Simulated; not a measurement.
# CHB (triplet): the correlation ladder at distance B1–C2 = 1.079 Å, cc-pVDZ, part 2 of 2

Gaussian basis; cc-pVDZ, core rule «outside noble gas», up to 2 orbitals frozen. Earlier steps stand in the parts before.

## 9. CASSCF and MRCISD+Q, 4 electrons in 4 orbitals

in.yaml reads:

```yaml
crystal:
  periodic: [false, false, false]
  atoms:
    - {symbol: B, position_ang: [0.000000, 0.000000, 1.076267]}
    - {symbol: C, position_ang: [0.000000, 0.000000, -0.002733]}
    - {symbol: H, position_ang: [0.000000, 0.000000, -1.073535]}
basis:
  gaussian: {orbitals: cc-pVDZ}
magnetization: {spin_polarized: false, initial_magnetization: 2}
correlation: {method: fic_mrcisd_q, electrons: outside_noble_gas, active_space: {window: {electrons: 4, orbitals: 4}}}
```

Started as:

```bash
> dft run in.yaml --threads 1 --pin off --events-out ev --progress --plain --max-ram 2393MiB
```

Standard output, shortened:

```text
Functional definition: HF
  name "HF"
  cite "Fock, Z. Phys. 61, 126 (1930) doi:10.1007/BF01340294"
  parent pbe
[...]
308 factors; integrals over basis functions are off by at most 1.4e-3 eV
[...]
mean field -1709.30044375 eV, -62.8156327025 hartree, gradient 1.3e-6 eV, S^2 2.000000; 2 other end points of the search recorded, 0 dependent functions left out
reference -1709.30044375 eV, -62.8156327025 hartree; 7, 5 occupied and 26, 28 virtual orbitals, 308 factors
state -1709.73069463 eV, -62.8314441307 hartree
contracted CI cycle   1: correlation 0.00000000 eV, 0.0000000000 hartree, residual 1.73e1 eV
contracted CI cycle   2: correlation -3.84558777 eV, -0.1413227439 hartree, residual 2.60e0 eV
contracted CI cycle   3: correlation -3.95135313 eV, -0.1452095493 hartree, residual 5.94e-1 eV
contracted CI cycle   4: correlation -3.95749381 eV, -0.1454352150 hartree, residual 1.51e-1 eV
contracted CI cycle   5: correlation -3.95794585 eV, -0.1454518272 hartree, residual 5.52e-2 eV
contracted CI cycle   6: correlation -3.95800281 eV, -0.1454539205 hartree, residual 2.01e-2 eV
contracted CI cycle   7: correlation -3.95801072 eV, -0.1454542112 hartree, residual 5.96e-3 eV
contracted CI cycle   8: correlation -3.95801136 eV, -0.1454542347 hartree, residual 1.65e-3 eV
contracted CI cycle   9: correlation -3.95801141 eV, -0.1454542364 hartree, residual 4.30e-4 eV
state -1709.73069463 eV, -62.8314441307 hartree; corrected -1713.94197815 eV, -62.9862059453 hartree
Total energy: -1713.94197815 eV, -62.9862059453 hartree
```

Run time: 0.45 s. Hardware: 1 thread of Arm Neoverse V2, shared host.

From the report: 10 determinants; active occupations 1.97, 1.00, 1.00, 0.03.

## 10. CASSCF and NEVPT2, 4 electrons in 4 orbitals

Edit in.yaml of step 9 so:

```diff
@@ -9,2 +9,2 @@
 magnetization: {spin_polarized: false, initial_magnetization: 2}
-correlation: {method: fic_mrcisd_q, electrons: outside_noble_gas, active_space: {window: {electrons: 4, orbitals: 4}}}
+correlation: {method: sc_nevpt2, electrons: outside_noble_gas, active_space: {window: {electrons: 4, orbitals: 4}}}
```

The command is unchanged.

Standard output:

```text
Functional definition: HF
  name "HF"
  cite "Fock, Z. Phys. 61, 126 (1930) doi:10.1007/BF01340294"
  parent pbe
  exchange = exact_x
  correlation = 0
308 factors; integrals over basis functions are off by at most 1.4e-3 eV
mean field evaluation 1: about -1707.7159 eV, gradient 1.9e1 eV
mean field evaluation 2: about -1707.7186 eV, gradient 1.9e1 eV
mean field evaluation 4: about -1709.2761 eV, gradient 2.0e0 eV
mean field evaluation 8: about -1709.3004 eV, gradient 6.9e-5 eV
mean field evaluation 16: about -1709.3004 eV, gradient 8.5e-5 eV
mean field -1709.30044375 eV, -62.8156327025 hartree, gradient 1.3e-6 eV, S^2 2.000000; 2 other end points of the search recorded, 0 dependent functions left out
reference -1709.30044375 eV, -62.8156327025 hartree; 7, 5 occupied and 26, 28 virtual orbitals, 308 factors
state -1709.73069463 eV, -62.8314441307 hartree
state -1709.73069463 eV, -62.8314441307 hartree; corrected -1713.28358807 eV, -62.9620105564 hartree
Total energy: -1713.28358807 eV, -62.9620105564 hartree
```

It took 0.24 s on 1 thread of Arm Neoverse V2, shared host.

From the report: 10 determinants; active occupations 1.97, 1.00, 1.00, 0.03.

## 11. CASSCF and MRCISD+Q, 8 electrons in 9 orbitals

Edit in.yaml of step 10 so:

```diff
@@ -9,2 +9,2 @@
 magnetization: {spin_polarized: false, initial_magnetization: 2}
-correlation: {method: sc_nevpt2, electrons: outside_noble_gas, active_space: {window: {electrons: 4, orbitals: 4}}}
+correlation: {method: fic_mrcisd_q, electrons: outside_noble_gas, active_space: {window: {electrons: 8, orbitals: 9}, shells: [{species: B, l: s, shell: 2}, {species: B, l: p, shell: 2}, {species: C, l: s, shell: 2}, {species: C, l: p, shell: 2}, {species: H, l: s, shell: 1}]}}
```

Same command.

Standard output, shortened:

```text
Functional definition: HF
  name "HF"
  cite "Fock, Z. Phys. 61, 126 (1930) doi:10.1007/BF01340294"
  parent pbe
[...]
574 factors; integrals over basis functions are off by at most 1.4e-7 eV
[...]
mean field -1709.30047101 eV, -62.8156337040 hartree, gradient 1.3e-6 eV, S^2 2.000000; 2 other end points of the search recorded, 0 dependent functions left out
reference -1709.30047101 eV, -62.8156337040 hartree; 7, 5 occupied and 26, 28 virtual orbitals, 574 factors
state -1711.34015929 eV, -62.8905908659 hartree
contracted CI cycle   1: correlation 0.00000000 eV, 0.0000000000 hartree, residual 1.36e1 eV
contracted CI cycle   2: correlation -2.42863497 eV, -0.0892506890 hartree, residual 2.64e0 eV
contracted CI cycle   3: correlation -2.51499191 eV, -0.0924242479 hartree, residual 5.13e-1 eV
contracted CI cycle   4: correlation -2.51835180 eV, -0.0925477216 hartree, residual 1.21e-1 eV
contracted CI cycle   5: correlation -2.51852939 eV, -0.0925542481 hartree, residual 2.92e-2 eV
contracted CI cycle   6: correlation -2.51853938 eV, -0.0925546150 hartree, residual 7.46e-3 eV
contracted CI cycle   7: correlation -2.51854004 eV, -0.0925546394 hartree, residual 1.97e-3 eV
contracted CI cycle   8: correlation -2.51854009 eV, -0.0925546410 hartree, residual 4.72e-4 eV
state -1711.34015929 eV, -62.8905908659 hartree; corrected -1713.95946891 eV, -62.9868487191 hartree
Total energy: -1713.95946891 eV, -62.9868487191 hartree
Checks for a lower state left out: starts, orbital_swaps
```

Run time: 3.3 s. Hardware: 1 thread of Arm Neoverse V2, shared host; peak memory 0.33 GiB.

From the report: 3,960 determinants; active occupations 1.99, 1.98, 1.96, 1.00, 0.99, 0.04, 0.02, 0.02, 0.01.

## 12. CASSCF and NEVPT2, 8 electrons in 9 orbitals

in.yaml reads:

```yaml
crystal:
  periodic: [false, false, false]
  atoms:
    - {symbol: B, position_ang: [0.000000, 0.000000, 1.076267]}
    - {symbol: C, position_ang: [0.000000, 0.000000, -0.002733]}
    - {symbol: H, position_ang: [0.000000, 0.000000, -1.073535]}
basis:
  gaussian: {orbitals: cc-pVDZ}
magnetization: {spin_polarized: false, initial_magnetization: 2}
correlation: {method: sc_nevpt2, electrons: outside_noble_gas, active_space: {window: {electrons: 8, orbitals: 9}, shells: [{species: B, l: s, shell: 2}, {species: B, l: p, shell: 2}, {species: C, l: s, shell: 2}, {species: C, l: p, shell: 2}, {species: H, l: s, shell: 1}]}}
```

Same command.

Standard output:

```text
Functional definition: HF
  name "HF"
  cite "Fock, Z. Phys. 61, 126 (1930) doi:10.1007/BF01340294"
  parent pbe
  exchange = exact_x
  correlation = 0
574 factors; integrals over basis functions are off by at most 1.4e-7 eV
mean field evaluation 1: about -1707.7159 eV, gradient 1.9e1 eV
mean field evaluation 2: about -1707.7186 eV, gradient 1.9e1 eV
mean field evaluation 4: about -1709.2762 eV, gradient 2.0e0 eV
mean field evaluation 8: about -1709.3005 eV, gradient 6.9e-5 eV
mean field evaluation 16: about -1709.3005 eV, gradient 8.5e-5 eV
mean field -1709.30047101 eV, -62.8156337040 hartree, gradient 1.3e-6 eV, S^2 2.000000; 2 other end points of the search recorded, 0 dependent functions left out
reference -1709.30047101 eV, -62.8156337040 hartree; 7, 5 occupied and 26, 28 virtual orbitals, 574 factors
state -1711.34015929 eV, -62.8905908659 hartree
state -1711.34015929 eV, -62.8905908659 hartree; corrected -1713.33724479 eV, -62.9639824043 hartree
Total energy: -1713.33724479 eV, -62.9639824043 hartree
Checks for a lower state left out: starts, orbital_swaps
```

Run time: 2.1 s. Hardware: 1 thread of Arm Neoverse V2, shared host.

From the report: 3,960 determinants; active occupations 1.99, 1.98, 1.96, 1.00, 0.99, 0.04, 0.02, 0.02, 0.01.

## 13. Natural occupations

Natural occupations of the CASSCF valence state about the gap (report; correlated orbitals 1 to 9): 1.987, 1.978, 1.963, 1.000, 0.991, 0.037, 0.021, 0.016, 0.008. The count of effectively unpaired electrons, Σ n²(2 − n)², is 2.02; a single determinant of this spin has 2.

## 14. All levels against the top one

The yardstick is UCCSDT(Q), where the cluster series has nearly closed. Rows without a time come out of other runs: HF, MP2 and CCSD of CCSD(T), CCSDT of CCSDT(Q), CASSCF and MRCISD of the multireference runs.

Differences are taken before rounding.

| method | energy from the lowest RHF (kcal/mol) | from UCCSDT(Q) (kcal/mol) | time |
| --- | --- | --- | --- |
| RHF | 0.00 | +107.57 |  |
| UHF | -2.09 | +105.48 |  |
| RMP2 | -89.94 | +17.63 |  |
| UMP2 | -89.81 | +17.76 |  |
| CISD | -100.01 | +7.55 | 0.69 s |
| RCCSD | -104.15 | +3.42 |  |
| UCCSD | -104.19 | +3.38 |  |
| RCCSD(T) | -106.95 | +0.62 | 0.54 s |
| UCCSD(T) | -106.96 | +0.61 | 0.57 s |
| BCCD(T) | -106.94 | +0.63 | 0.66 s |
| RCCSDT | -107.40 | +0.17 |  |
| UCCSDT | -107.42 | +0.15 |  |
| RCCSDT(Q) | -107.55 | +0.01 | 4.6 s |
| UCCSDT(Q) | -107.57 | 0 | 4.2 s |
| CASSCF pair | -9.92 | +97.65 |  |
| NEVPT2 pair | -91.85 | +15.71 | 0.24 s |
| MRCISD pair | -101.20 | +6.37 |  |
| MRCISD+Q pair | -107.04 | +0.53 | 0.45 s |
| CASSCF valence | -47.04 | +60.53 |  |
| NEVPT2 valence | -93.09 | +14.48 | 2.1 s |
| MRCISD valence | -105.12 | +2.45 |  |
| MRCISD+Q valence | -107.44 | +0.13 | 3.3 s |

Among the levels timed on like hardware and quicker than the yardstick, those that no quicker one beats, quickest first: NEVPT2 pair (0.24 s, +15.71 kcal/mol); MRCISD+Q pair (0.45 s, +0.53 kcal/mol); MRCISD+Q valence (3.3 s, +0.13 kcal/mol). 

## 15. Outcome

This closing draws on all 2 parts.

| quantity | value |
| --- | --- |
| UCCSDT(Q) below the RHF energy | -4.6646 eV |
| RMP2 from UCCSDT(Q) | +17.63 kcal/mol |
| UMP2 from UCCSDT(Q) | +17.76 kcal/mol |
| RCCSD from UCCSDT(Q) | +3.42 kcal/mol |
| RCCSD(T) from UCCSDT(Q) | +0.62 kcal/mol |
| UCCSD(T) from UCCSDT(Q) | +0.61 kcal/mol |
| RCCSDT(Q) from UCCSDT(Q) | +0.01 kcal/mol |
| NEVPT2 pair from UCCSDT(Q) | +15.71 kcal/mol |
| MRCISD+Q pair from UCCSDT(Q) | +0.53 kcal/mol |
| NEVPT2 valence from UCCSDT(Q) | +14.48 kcal/mol |
| levels within 1 kcal/mol (43 meV) | RCCSD(T), UCCSD(T), BCCD(T), RCCSDT, UCCSDT, RCCSDT(Q), MRCISD+Q pair, MRCISD+Q valence |
| T1 diagnostic | 0.016 |
| effectively unpaired electrons | 2.02 |

RCCSD(T) misses by +0.62 kcal/mol, 0.6 % of the correlation energy. One determinant dominates. Of the multireference levels listed MRCISD+Q valence comes nearest in total energy (+0.13 kcal/mol), which doesn't show that its space is the better one. These misses are within one basis, not against nature; the frozen cores of restricted and unrestricted runs differ, which can shift their rows.
